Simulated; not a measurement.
**CCSD/STO-3G run of CO (carbon monoxide)**

What is the vertical ionisation energy of CO (carbon monoxide) at CCSD/STO-3G? 

Program for the calculation: unnamed code.

38 further runs of the same task are left out: 10 that didn't finish, 28 set aside as unsound or not needed.

**Measured values to compare with.**

NIST CCCBDB quotes, for the gas: vertical ionisation energy 14.01 eV.

How close the calculation comes is told below.

## (1) The structure to begin with

The species is CO (2 atoms), meant as a singlet with charge 0. SMILES: `[C-]#[O+]`. The coordinates come from a PBE0-D4/def2-TZVP relaxation.

Bond lengths: C1–O2 1.123 Å.

## (2) A single-point energy at CCSD/STO-3G

input.yaml

```yaml
crystal:
  periodic: [false, false, false]
  atoms:
    - symbol: C
      position_ang: [0.479900, -0.155100, 0.247200]
    - symbol: O
      position_ang: [-0.479900, 0.155100, -0.247200]
basis:
  gaussian: {orbitals: STO-3G}
correlation: {method: ccsd, frozen_orbitals: {C: 1, O: 1}}
accuracy: high
scf: {omitted_lower_state_checks: [cluster_reference, increment]}
```

On the command line:

```bash
dft run input.yaml --threads 1 --pin off --max-ram 2610MiB --events-out events.jsonl --progress --plain --runs-dir runs
```

Output, cut to the lines that bear on the results:

```text
Warning: RAYON_NUM_THREADS=1 ignored (pool sized by the plan → 1); use --threads N
Functional definition: HF
  name "HF"
[...]
149 factors; integrals over basis functions are off by at most 8.6e-9 eV
[...]
mean field -3026.55936036 eV, -111.2240050175 hartree, gradient 4.8e-8 eV, S^2 0.000000; 0 other end points of the search recorded, 0 dependent functions left out
2 core orbitals not correlated: weight in the atoms' cores, before any rotation towards them, 1.000 or more for the frozen orbitals, at most 0.000 for the correlated occupied ones
reference -3026.55936036 eV, -111.2240050175 hartree; 5, 5 occupied and 3, 3 virtual orbitals, 149 factors
second order -3.45635769 eV of doubles, -0.00000000 eV of singles
cycle   1  -3.28602600 eV  change    1.7e-1 eV  update   9.6e-2
[...]
cycle  17  -3.52833472 eV  change   8.8e-11 eV  update  5.1e-11
Total energy: -3030.08769508 eV, -111.3536689268 hartree
Checks for a lower state left out: cluster_reference, increment
```

Wall time 0.12 s (1 thread of Intel Xeon Platinum 8375C at 2.90GHz (Ice Lake), shared host).

## (3) The doublet cation, same level

input.yaml

```yaml
crystal:
  periodic: [false, false, false]
  atoms:
    - {symbol: C, position_ang: [0.479900, -0.155100, 0.247200]}
    - {symbol: O, position_ang: [-0.479900, 0.155100, -0.247200]}
basis:
  gaussian: {orbitals: STO-3G}
total_charge: 1
magnetization: {spin_polarized: true, initial_magnetization: 1}
correlation: {method: ccsd, frozen_orbitals: {C: 1, O: 1}}
accuracy: high
scf: {omitted_lower_state_checks: [cluster_reference, increment]}
```

On the command line:

```bash
dft run input.yaml --threads 1 --pin off --max-ram 2610MiB --events-out events.jsonl --progress --plain --runs-dir runs
```

Output, cut to the lines that bear on the results:

```text
Warning: RAYON_NUM_THREADS=1 ignored (pool sized by the plan → 1); use --threads N
[... 2 set-up lines as earlier in the session ...]
[...]
149 factors; integrals over basis functions are off by at most 8.6e-9 eV
[...]
mean field -3015.51946353 eV, -110.8182962922 hartree, gradient 2.9e-8 eV, S^2 1.130857; 0 other end points of the search recorded, 0 dependent functions left out
2 core orbitals not correlated: weight in the atoms' cores, before any rotation towards them, 1.000 or more for the frozen orbitals, at most 0.000 for the correlated occupied ones
reference -3015.51946353 eV, -110.8182962922 hartree; 5, 4 occupied and 3, 4 virtual orbitals, 149 factors
second order -2.85290580 eV of doubles, -0.00000000 eV of singles
cycle   1  -2.99201711 eV  change   -1.4e-1 eV  update   9.9e-2
[...]
cycle  25  -3.83300597 eV  change   8.7e-10 eV  update  1.7e-10
Total energy: -3019.35246950 eV, -110.9591566635 hartree
Checks for a lower state left out: cluster_reference, increment
```

It took 0.2 s on 1 thread of Intel Xeon Platinum 8375C at 2.90GHz (Ice Lake), shared host.

## (4) Summary of results

Level: CCSD/STO-3G, 2 core orbitals frozen.

| quantity | value |
| --- | --- |
| singlet CO: total energy | -111.35367 Eh |
| singlet CO: correlation energy (2 core orbitals frozen) | -129.7 mEh |
| singlet CO: T1 diagnostic | 0.020 |
| doublet cation: total energy | -110.95916 Eh |
| doublet cation: correlation energy (2 core orbitals frozen) | -140.9 mEh |
| doublet cation: ⟨S²⟩ of the reference determinant | 1.131 |
| doublet cation: T1 diagnostic | 0.070 |
| vertical ionisation energy (to the doublet cation) | 10.735 eV |

**Reading.** Removing an electron at fixed nuclei costs 10.74 eV (248 kcal/mol). The measured vertical value is 14.01 eV (NIST CCCBDB): this level is 3.27 eV (23 %) too low. In a minimal basis such a difference can be off by several eV, whatever the method. The T1 diagnostic (singlet CO) of 0.020 is above the customary mark for such species, so a single reference may not serve. ⟨S²⟩ (doublet cation) is 1.13 where a pure doublet has 0.75: the reference is spin-contaminated. The T1 diagnostic (doublet cation) of 0.070 is above the customary mark for such species, so a single reference may not serve.
